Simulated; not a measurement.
**C5H12O: a spread of methods and bases**

How do the results and run time of C5H12O respond when the settings are drawn wide?

Program: an electronic-structure code, Gaussian basis. Level of theory: the settings change from run to run. These are calculated values, not measurements.

## 1. The relaxed structure

An earlier PBE0-D4 in a triple-zeta def2 set relaxation fixed the geometry.

18 atoms, charge 0, spin multiplicity 1.

Atoms are counted from 1 here; the program's logs count them from 0.

Bond lengths: C1–C2 1.519 Å, C1–H7 1.092 Å, C1–H8 1.094 Å, C1–H9 1.094 Å, C2–C3 1.520 Å, C2–H10 1.097 Å, C2–H11 1.094 Å, C3–C4 1.521 Å, C3–H12 1.097 Å, C3–H13 1.099 Å, C4–C5 1.511 Å, C4–O6 1.420 Å, C4–H14 1.102 Å, C5–H15 1.091 Å, C5–H16 1.093 Å, C5–H17 1.091 Å, O6–H18 0.961 Å. Angles: C2–C1–H7 111.6°, C2–C1–H8 111.1°, C2–C1–H9 111.1°, H7–C1–H8 107.7°, H7–C1–H9 107.7°, H8–C1–H9 107.5°, C1–C2–C3 112.6°, C1–C2–H10 109.6°, C1–C2–H11 109.3°, C3–C2–H10 109.3°, C3–C2–H11 109.7°, H10–C2–H11 106.1°, C2–C3–C4 114.7°, C2–C3–H12 110.2°, C2–C3–H13 108.6°, C4–C3–H12 108.5°, C4–C3–H13 108.2°, H12–C3–H13 106.4° and more.

## 2. r2SCANh/pcseg-2

This run has atoms shaken by 0.03 Å.

in.yaml reads:

```yaml
crystal:
  periodic: [false, false, false]
  atoms:
    - {symbol: C, position_ang: [-1.005266, 2.287678, 0.057941]}
    - {symbol: C, position_ang: [-0.637002, 0.863829, 0.484491]}
    - {symbol: C, position_ang: [0.437886, 0.278037, -0.374615]}
    - {symbol: C, position_ang: [0.825373, -1.094869, 0.139844]}
    - {symbol: C, position_ang: [-0.206196, -2.126513, 0.088420]}
    - {symbol: O, position_ang: [1.969952, -1.580204, -0.728496]}
    - {symbol: H, position_ang: [-1.757477, 2.744176, 0.698178]}
    - {symbol: H, position_ang: [-0.118466, 2.964893, 0.056736]}
    - {symbol: H, position_ang: [-1.379784, 2.315863, -1.002082]}
    - {symbol: H, position_ang: [-0.275133, 0.950310, 1.521131]}
    - {symbol: H, position_ang: [-1.576704, 0.294138, 0.482605]}
    - {symbol: H, position_ang: [0.067596, 0.108586, -1.362733]}
    - {symbol: H, position_ang: [1.229586, 0.960508, -0.397014]}
    - {symbol: H, position_ang: [1.284501, -0.963822, 1.146278]}
    - {symbol: H, position_ang: [0.180873, -3.180803, 0.356518]}
    - {symbol: H, position_ang: [-0.554722, -2.224048, -0.969787]}
    - {symbol: H, position_ang: [-1.001709, -1.907190, 0.793294]}
    - {symbol: H, position_ang: [2.616169, -0.935603, -0.798245]}
basis:
  gaussian: {orbitals: pcseg-2}
hamiltonian: {xc: {name: r2SCANh}}
```

The run is started by

```sh
dft run in.yaml --threads 2 --pin off --events-out ev --progress --plain --max-ram 31744MiB --backend cuda --devices 0, --max-vram 18GiB
```

Output:

```text
Functional definition: r2SCANh
  name "r2SCANh"
  cite "Bursch, Neugebauer, Ehlert & Grimme, J. Chem. Phys. 156, 134105 (2022) doi:10.1063/5.0086040"
  cite "Furness, Kaplan, Ning, Perdew & Sun, J. Phys. Chem. Lett. 11, 8208 (2020) doi:10.1021/acs.jpclett.0c02405"
  cite "Furness, Kaplan, Ning, Perdew & Sun, J. Phys. Chem. Lett. 11, 9248 (2020) doi:10.1021/acs.jpclett.0c03077"
  parent r2scan
  parameter a = 0.1
  parameter k0 = 0.174
  parameter k1 = 0.065
  parameter a1 = 4.9479
  exchange = (1 - a)*r2scan_x(k0 = k0, k1 = k1, a1 = a1) + a*exact_x
  correlation = r2scan_c
1578 factors; their error is unknown
mean field evaluation 1: about -7408.7189 eV, gradient 8.7e1 eV
mean field evaluation 2: about -7397.1086 eV, gradient 1.1e2 eV
mean field evaluation 4: about -7425.7756 eV, gradient 6.0e0 eV
mean field evaluation 8: about -7425.8498 eV, gradient 2.3e-1 eV
mean field evaluation 16: about -7425.7935 eV, gradient 4.3e-4 eV
mean field -7425.79346830 eV, -272.8928765764 hartree, gradient 2.9e-5 eV, S^2 0.000000; 0 other end points of the search recorded, 0 dependent functions left out
reference -7425.79348579 eV, -272.8928772191 hartree; 25, 25 occupied and 323, 323 virtual orbitals, 1578 factors
Total energy: -7425.79348579 eV, -272.8928772191 hartree
```

It took 2.5 s on 1 × H100 (card shared with other runs) with 2 threads of AMD EPYC 7R13, shared host; peak host memory 0.88 GiB.

## 3. rPW86-PBE/STO-3G

Options: multiplicity 3, a grid of angular degree 47, rVV10 dispersion.

in.yaml reads:

```yaml
crystal:
  periodic: [false, false, false]
  atoms:
    - {symbol: C, position_ang: [-1.011722, 2.323188, 0.036006]}
    - {symbol: C, position_ang: [-0.662141, 0.914688, 0.485193]}
    - {symbol: C, position_ang: [0.408796, 0.274114, -0.382909]}
    - {symbol: C, position_ang: [0.886234, -1.088222, 0.097570]}
    - {symbol: C, position_ang: [-0.190004, -2.148626, 0.061552]}
    - {symbol: O, position_ang: [1.943948, -1.567691, -0.718780]}
    - {symbol: H, position_ang: [-1.786296, 2.764950, 0.666938]}
    - {symbol: H, position_ang: [-0.136841, 2.978380, 0.075096]}
    - {symbol: H, position_ang: [-1.379293, 2.327334, -0.993969]}
    - {symbol: H, position_ang: [-0.320216, 0.935106, 1.526895]}
    - {symbol: H, position_ang: [-1.565071, 0.296230, 0.473429]}
    - {symbol: H, position_ang: [0.050201, 0.172499, -1.414142]}
    - {symbol: H, position_ang: [1.276557, 0.947523, -0.422025]}
    - {symbol: H, position_ang: [1.242592, -0.983659, 1.135630]}
    - {symbol: H, position_ang: [0.227639, -3.113647, 0.353190]}
    - {symbol: H, position_ang: [-0.593873, -2.241970, -0.950063]}
    - {symbol: H, position_ang: [-1.006092, -1.907304, 0.744421]}
    - {symbol: H, position_ang: [2.615581, -0.882894, -0.774021]}
basis:
  gaussian: {orbitals: STO-3G, final_grid: {core_spheres: 20, valence_spheres: 16, degree: 47}}
magnetization: {spin_polarized: true, initial_magnetization: 2}
hamiltonian: {xc: {name: rPW86-PBE}, dispersion: rvv10}
```

The run is started by

```sh
dft run in.yaml --threads 2 --pin off --events-out ev --progress --plain --max-ram 31744MiB --backend cpu
```

Output (excerpt; [...] marks lines left out):

```text
Functional definition: rPW86-PBE+rVV10
  name "rPW86-PBE+rVV10"
  cite "Murray, Lee & Langreth, J. Chem. Theory Comput. 5, 2754 (2009) doi:10.1021/ct900365q"
  cite "Perdew, Burke & Ernzerhof, Phys. Rev. Lett. 77, 3865 (1996) doi:10.1103/PhysRevLett.77.3865"
  cite "Vydrov & Van Voorhis, J. Chem. Phys. 133, 244103 (2010) doi:10.1063/1.3521275"
  cite "Sabatini, Gorni & de Gironcoli, Phys. Rev. B 87, 041108(R) (2013) doi:10.1103/PhysRevB.87.041108"
  parent "pbe"
[...]
599 factors; integrals over basis functions are off by at most 3.8e-5 eV
[...]
mean field -7336.20540319 eV, -269.6005759085 hartree, gradient 2.7e-5 eV, S^2 2.000816; 0 other end points of the search recorded, 0 dependent functions left out
reference -7336.20549354 eV, -269.6005792288 hartree; 26, 24 occupied and 16, 18 virtual orbitals, 599 factors
Total energy: -7336.20549354 eV, -269.6005792288 hartree
```

Run time: 4.8 s. Hardware: 2 threads of AMD EPYC 7R13, shared host; peak memory 0.25 GiB.

⟨S²⟩ 2.001.

## 4. rPW86-PBE/6-31++G**

Options: finite nuclei, D4 dispersion.

in.yaml: that of step 3 with these lines changed.

```diff
@@ -22,4 +22,4 @@
 basis:
-  gaussian: {orbitals: STO-3G, final_grid: {core_spheres: 20, valence_spheres: 16, degree: 47}}
-magnetization: {spin_polarized: true, initial_magnetization: 2}
-hamiltonian: {xc: {name: rPW86-PBE}, dispersion: rvv10}
+  gaussian: {orbitals: "6-31++G**", nuclear_model: gaussian}
+hamiltonian: {xc: {name: rPW86-PBE}, dispersion: d4}
+output: {forces: true}
```

Launched as before.

Output (excerpt; [...] marks lines left out):

```text
Functional definition: rPW86-PBE
  name "rPW86-PBE"
  cite "Murray, Lee & Langreth, J. Chem. Theory Comput. 5, 2754 (2009) doi:10.1021/ct900365q"
  cite "Perdew, Burke & Ernzerhof, Phys. Rev. Lett. 77, 3865 (1996) doi:10.1103/PhysRevLett.77.3865"
  parent pbe
[...]
1876 factors; their error is unknown
[...]
mean field -7445.05538527 eV, -273.6007389690 hartree, gradient 1.1e-5 eV, S^2 0.000000; 0 other end points of the search recorded, 0 dependent functions left out
[...]
reference -7445.05560226 eV, -273.6007469432 hartree; 25, 25 occupied and 161, 161 virtual orbitals, 1876 factors
Total energy: -7445.43273653 eV, -273.6146063721 hartree
Atom 0 at    -1.011722     2.323188     0.036006 Å, force    -0.078402     0.204279    -0.033429 eV/Å
Atom 1 at    -0.662141     0.914688     0.485193 Å, force    -0.100206    -0.051025     0.152165 eV/Å
[...]
Atom 8 at    -1.379293     2.327334    -0.993969 Å, force    -0.093868     0.018195    -0.254699 eV/Å
Atom 9 at    -0.320216     0.935106     1.526895 Å, force     0.077603    -0.000424     0.270391 eV/Å
Atom 10 at    -1.565071     0.296230     0.473429 Å, force    -0.230951    -0.157567     0.007448 eV/Å
Atom 11 at     0.050201     0.172499    -1.414142 Å, force    -0.084393    -0.017729    -0.262895 eV/Å
Atom 12 at     1.276557     0.947523    -0.422025 Å, force     0.215741     0.183432    -0.021516 eV/Å
Atom 13 at     1.242592    -0.983659     1.135630 Å, force     0.089688     0.029753     0.281877 eV/Å
Atom 14 at     0.227639    -3.113647     0.353190 Å, force     0.079176    -0.248492     0.069721 eV/Å
Atom 15 at    -0.593873    -2.241970    -0.950063 Å, force    -0.114204    -0.036550    -0.242406 eV/Å
Atom 16 at    -1.006092    -1.907304     0.744421 Å, force    -0.205704     0.045482     0.165072 eV/Å
Atom 17 at     2.615581    -0.882894    -0.774021 Å, force     0.527785     0.472990    -0.067334 eV/Å
Dipole moment:    -0.061272     0.322856     0.159112 e Å
```

Run time: 11 s. Hardware: 2 threads of AMD EPYC 7R13, shared host; peak memory 0.36 GiB.

Largest force 1.019 eV/Å, dipole 1.75 D.

## 5. SVWN5/def2-TZVPP

Options: a grid of angular degree 47, a point charge of 1.00 e beside it.

in.yaml: that of step 4 with these lines changed.

```diff
@@ -22,4 +22,3 @@
 basis:
-  gaussian: {orbitals: "6-31++G**", nuclear_model: gaussian}
-hamiltonian: {xc: {name: rPW86-PBE}, dispersion: d4}
-output: {forces: true}
+  gaussian: {orbitals: def2-TZVPP, final_grid: {core_spheres: 20, valence_spheres: 16, degree: 47}, point_charges: [{charge: 1.00, position_ang: [7.590, 0.004, -0.154]}]}
+hamiltonian: {xc: {name: SVWN5}}
```

The run is started by

```sh
dft run in.yaml --threads 2 --pin off --events-out ev --progress --plain --max-ram 31744MiB --backend cuda --devices 0, --max-vram 18GiB
```

Output:

```text
Functional definition: SVWN5
  name "SVWN5"
  cite "Dirac, Proc. Camb. Phil. Soc. 26, 376 (1930) doi:10.1017/S0305004100016108"
  cite "Slater, Phys. Rev. 81, 385 (1951) doi:10.1103/PhysRev.81.385"
  cite "Vosko, Wilk & Nusair, Can. J. Phys. 58, 1200 (1980) doi:10.1139/p80-159"
  exchange = slater_x
  correlation = vwn5_c
1759 factors; their error is unknown
mean field evaluation 1: about -7340.8230 eV, gradient 1.0e2 eV
mean field evaluation 2: about -7289.5446 eV, gradient 1.8e2 eV
mean field evaluation 4: about -7365.1593 eV, gradient 1.5e1 eV
mean field evaluation 8: about -7365.5663 eV, gradient 3.7e-1 eV
mean field evaluation 16: about -7365.5169 eV, gradient 3.9e-4 eV
mean field -7365.51692101 eV, -270.6777543206 hartree, gradient 5.5e-5 eV, S^2 0.000000; 0 other end points of the search recorded, 0 dependent functions left out
reference -7365.51696546 eV, -270.6777559538 hartree; 25, 25 occupied and 329, 329 virtual orbitals, 1759 factors
Total energy: -7365.51696546 eV, -270.6777559538 hartree
```

It took 2.5 s on 1 × H100 (card shared with other runs) with 2 threads of AMD EPYC 7R13, shared host; peak host memory 0.88 GiB.

## 6. revPBE0/def2-TZVPP

Set apart from the defaults: D3(BJ) dispersion.

in.yaml: that of step 5 with these lines changed.

```diff
@@ -22,3 +22,3 @@
 basis:
-  gaussian: {orbitals: def2-TZVPP, final_grid: {core_spheres: 20, valence_spheres: 16, degree: 47}, point_charges: [{charge: 1.00, position_ang: [7.590, 0.004, -0.154]}]}
-hamiltonian: {xc: {name: SVWN5}}
+  gaussian: {orbitals: def2-TZVPP}
+hamiltonian: {xc: {name: revPBE0}, dispersion: d3bj}
```

Same command.

Output:

```text
Functional definition: revPBE0
  name "revPBE0"
  cite "Zhang & Yang, Phys. Rev. Lett. 80, 890 (1998) doi:10.1103/PhysRevLett.80.890"
  cite "Adamo & Barone, J. Chem. Phys. 110, 6158 (1999) doi:10.1063/1.478522"
  cite "Perdew, Burke & Ernzerhof, Phys. Rev. Lett. 77, 3865 (1996) doi:10.1103/PhysRevLett.77.3865"
  parameter a = 0.25
  parameter kappa = 1.245
  parameter beta = 0.06672455060314922
  exchange = (1 - a)*pbe_x(kappa = kappa, mu = beta*pi^2/3) + a*exact_x
  correlation = pbe_c(beta = beta)
1759 factors; their error is unknown
mean field evaluation 1: about -7414.7364 eV, gradient 7.7e1 eV
mean field evaluation 2: about -7408.9411 eV, gradient 9.1e1 eV
mean field evaluation 4: about -7427.9195 eV, gradient 4.4e0 eV
mean field evaluation 8: about -7427.9554 eV, gradient 5.8e-2 eV
mean field evaluation 16: about -7427.9317 eV, gradient 8.4e-5 eV
mean field -7427.93165628 eV, -272.9714535355 hartree, gradient 8.4e-5 eV, S^2 0.000000; 0 other end points of the search recorded, 0 dependent functions left out
reference -7427.93170428 eV, -272.9714552994 hartree; 25, 25 occupied and 329, 329 virtual orbitals, 1759 factors
Total energy: -7428.73330426 eV, -273.0009135551 hartree
```

Run time: 1.8 s. Hardware: 1 × H100 (card shared with other runs) with 2 threads of AMD EPYC 7R13, shared host; peak host memory 0.86 GiB.

(Part 1 of 2 ends here.)
